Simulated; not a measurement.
According to r²SCAN+D4 in a plane-wave PAW code, BeBr2 in the orthorhombic phase (Ibam; Be on 4a, Br on 8j) relaxes to a = 5.584 Å, b = 10.495 Å, c = 5.532 Å. Be has 4 nearest neighbours from 2.19 Å (tetrahedral); Br has 2 nearest neighbours from 2.19 Å (bent). Its formation energy from the elements is -1.15 eV/atom, with no fitted shifts.

It is gapped at this level: 6.01 eV (indirect). The electron mass is 0.49, 0.56, 0.68 mₑ (principal values). The hole mass is 1.7, 2.1, 9.0 mₑ (principal values).

The bulk modulus is 8.4 GPa. Bader charges are Be +1.69, Br -0.84 e.

Measured, for comparison: ΔH_f (eV/atom) -1.23 [room temperature; 298 K; as given in Amanda Wang, Ryan Kingsbury, Matthew McDermott et al., Scientific Reports (2021), doi:10.1038/s41598-021-94550-5] against -1.15. The calculation is for a static lattice.

The first step of the workflow began from a Materials Project structure, measured or hypothetical; the Crystallography Open Database files this formula in space group No. 72, but the cells were not matched. Whether it is the stable phase at ambient conditions was not checked. Symmetry was held in the r²SCAN+D4 relaxation; whether a distortion lowers the energy is not shown. The references are the lowest solids computed at this level, not always the standard phases. Scalar-relativistic: spin–orbit coupling is off unless named, which matters more the heavier the elements.

Potentials: the later of the program's two PAW sets.
